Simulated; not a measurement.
Structure optimisation: ytterbium, fcc

The calculation used DFT, PBEsol, plane waves (420 eV) with PAW, scalar-relativistic. (PAW data from PBE, frozen cores regenerated.)

k-point mesh 10×10×10, Fermi-Dirac smearing 0.1 eV, no spin polarisation. Cell and atoms relax.

Starting structure:

```yaml
crystal:
  lattice:
    - [0.0, 2.7431, 2.7431]
    - [2.7431, 0.0, 2.7431]
    - [2.7431, 2.7431, 0.0]
  atoms:
    - { symbol: Yb, position: [0.0, 0.0, 0.0] }
hamiltonian:
  xc: pbesol
  pseudopotentials:
    kind: paw
    paw:
      Yb: "pseudopotentials/Yb.paw"
basis:
  ecutwfc: 420
  fft_grid_basis: typed
kpoints:
  mp_grid: { grid: [10, 10, 10], shift: [0, 0, 0] }
magnetization:
  spin_polarized: false
scf:
  occupations: { method: fermi_dirac, width: 0.1 }
relax:
  max_steps: 60
  f_tol: 0.01
  cell: {}
```

Task: What cell does the relaxation end in?

Result: Fm-3m with a = 5.071 Å; 32.59 Å³ per atom against 41.28 at the start (-21.0 %).

Task: How much energy does the relaxation gain?

Result: 104.0 meV per atom.

Cost: a run of the PBEsol relaxation behind this took 2.5 s on 4 threads (processor not recorded). The program was a development build.
